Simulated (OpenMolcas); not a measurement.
# CH3Cl (chloromethane) at HF/6-311G(d,p)

What is the vertical electron affinity of CH3Cl (chloromethane) at HF/6-311G**? 

The calculation is run with OpenMolcas 26.06.

**What was measured.**

From NIST CCCBDB, for the gas: dipole moment 1.87 D.

The results are compared with them further down.

## 1. Starting point

The species is CH3Cl (5 atoms), meant as a singlet with charge 0. SMILES: `CCl`. The shape is that of a PBE0-D4/def2-TZVP optimisation.

Bond lengths: C1–Cl2 1.773 Å, C1–H3 1.087 Å, C1–H4 1.088 Å, C1–H5 1.088 Å. Angles: Cl2–C1–H3 108.7°, Cl2–C1–H4 108.7°, Cl2–C1–H5 108.6°, H3–C1–H4 110.3°, H3–C1–H5 110.3°, H4–C1–H5 110.3°.

## 2. Energy and forces at HF/6-311G(d,p)

The input, geom.xyz:

```xyz
5

C     -0.120900     0.010000     0.051300
Cl     1.469400    -0.290800    -0.672500
H     -0.284800    -0.715400     0.844700
H     -0.880000    -0.097100    -0.720100
H     -0.133800     1.019700     0.455100
```

The input, job.inp:

```
* CH3Cl Hartree-Fock
>>> EXPORT MOLCAS_PRINT=2

&GATEWAY
  BasLib = $CurrDir
  Coord = geom.xyz
  Basis = 6-311Gss
  Group = NoSym

&SEWARD

&SCF
  PrOrbitals = 1 1

&ALASKA
```

The basis set 6-311G** is read from a file made from the Basis Set Exchange's data (not shown).

The run is started by

```sh
$ export MOLCAS_MEM=1860
$ pymolcas job.inp > job.log
```

Log (excerpt; [...] marks lines left out):

```text
--- Start Module: gateway ---
[...]
--- Stop Module: gateway /rc=_RC_ALL_IS_WELL_ ---
[...]
      Basis functions           62
[...]
--- Start Module: scf ---
[...]
       Convergence after  10 Iterations
[...]
::    Total SCF energy                               -499.1304957532
[...]
      Total spin, S                                     0.0000000000
[...]
      Total electronic charge=   26.000000
      Total            charge=   -0.000000
[...]
      Dipole Moment (debye):
      Origin of the operator (angstrom)=    0.9726   -0.1968   -0.4464
                   X= -2.0140E+00               Y=  3.8098E-01               Z=  9.1662E-01           Total=  2.2453E+00
      Quadrupole Moment (debye*angstrom):
[...]
--- Stop Module: scf /rc=_RC_ALL_IS_WELL_ ---
[...]
--- Start Module: alaska ---
[...]
 *              Molecular gradients               *
 **************************************************
  Irreducible representation: a
 ------------------------------------------------------------------------------------------
                              X                       Y                       Z
 ------------------------------------------------------------------------------------------
  C1                1.19703321839557E-02   -2.31185491279606E-03   -5.39059434278677E-03
  CL2              -5.60285380221437E-03    1.06658595372844E-03    2.54875070990934E-03
  H3               -1.24572366605902E-03   -4.18756451609736E-03    4.76828395582141E-03
  H4               -4.76600401229943E-03   -5.73262872555436E-04   -4.42673141817318E-03
  H5               -3.55750703388891E-04    6.00609634772953E-03    2.50029109522210E-03
 ------------------------------------------------------------------------------------------
--- Stop Module: alaska /rc=_RC_ALL_IS_WELL_ ---
[...]
```

Run time: 3.3 s. Hardware: 1 thread of Arm Neoverse V1, shared host; peak memory 0.4 GiB.

## 3. The doublet anion

geom.xyz is that of step 2.

The input, job.inp:

```
&gateway
 baslib
 $CurrDir
 coord
 geom.xyz
 basis
 6-311Gss
 group
 NoSym

&seward

&scf
 uhf
 charge
 -1
 spin
 2
 prorbitals
 1 1

&alaska
```

The basis set 6-311G** is read from a file made from the Basis Set Exchange's data (not shown).

The run is started by

```sh
$ export MOLCAS_MEM=1860
$ pymolcas job.inp > job.log
```

Log (excerpt; [...] marks lines left out):

```text
--- Start Module: gateway ---
[...]
--- Stop Module: gateway /rc=_RC_ALL_IS_WELL_ ---
[...]
      Basis functions           62
[...]
--- Start Module: scf ---
[...]
       Convergence after  19 Iterations
[...]
::    Total SCF energy                               -498.9971856623
[...]
      Total spin, S                                     0.5015224329
[...]
      Total electronic charge=   27.000000
      Total            charge=   -1.000000
[...]
      Dipole Moment (debye):
      Origin of the operator (angstrom)=    0.9726   -0.1968   -0.4464
                   X=  3.2386E+00               Y= -6.1275E-01               Z= -1.4735E+00           Total=  3.6104E+00
      Center of Charge (angstrom)
[...]
--- Stop Module: scf /rc=_RC_ALL_IS_WELL_ ---
[...]
--- Start Module: alaska ---
[...]
 *              Molecular gradients               *
 **************************************************
  Irreducible representation: a
 ------------------------------------------------------------------------------------------
                              X                       Y                       Z
 ------------------------------------------------------------------------------------------
  C1                4.42654637578537E-02   -8.41882004849892E-03   -2.00927577415131E-02
  CL2              -5.93733190703869E-02    1.12372363622144E-02    2.70201034256203E-02
  H3                3.99615472934933E-03    4.60535690769803E-03   -6.91560123087376E-03
  H4                8.17861681348608E-03    2.21465837435209E-04    4.13206142509437E-03
  H5                2.93308376972659E-03   -7.64523905884484E-03   -4.14380587832763E-03
 ------------------------------------------------------------------------------------------
--- Stop Module: alaska /rc=_RC_ALL_IS_WELL_ ---
[...]
```

Run time: 4.2 s. Hardware: 1 thread of Arm Neoverse V1, shared host; peak memory 0.4 GiB.

## 4. What came out

Level: HF/6-311G**.

```
                                         quantity          value
                      singlet CH3Cl: total energy  -499.13050 Eh
                     singlet CH3Cl: dipole moment         2.25 D
                       singlet CH3Cl: HOMO energy      -11.89 eV
                       singlet CH3Cl: LUMO energy        3.87 eV
                     singlet CH3Cl: HOMO–LUMO gap       15.76 eV
          singlet CH3Cl: largest force on an atom     0.685 eV/Å
                      doublet anion: total energy  -498.99719 Eh
doublet anion: HOMO energy (highest over α and β)        3.34 eV
 doublet anion: LUMO energy (lowest over α and β)        9.66 eV
                              doublet anion: ⟨S²⟩          0.753
          doublet anion: largest force on an atom     3.404 eV/Å
vertical electron affinity (to the doublet anion)      -3.628 eV
```

**Reading.** The anion lies 3.63 eV (350 kJ/mol) above the neutral: the electron isn't bound at this level, and such a value depends on the basis. Without diffuse functions anions come out too high. Hartree–Fock misses the correlation that binds many anions. The largest force (singlet CH3Cl) is 0.69 eV/Å: the shape isn't a stationary point for this species at this level. Mulliken charges (singlet CH3Cl) run from -0.26 on C1 to +0.14 on H3. At HF/6-311G**: Experiment gives 1.87 D for the dipole moment (NIST CCCBDB), so the computed value is 0.38 D (20 %) too high. Mulliken charges (doublet anion) run from -0.46 on Cl2 to +0.15 on C1; they depend strongly on the basis. The HOMO (doublet anion) lies at positive energy, 3.34 eV: the electron is unbound at this level or held by a compact basis; values depend on the basis.
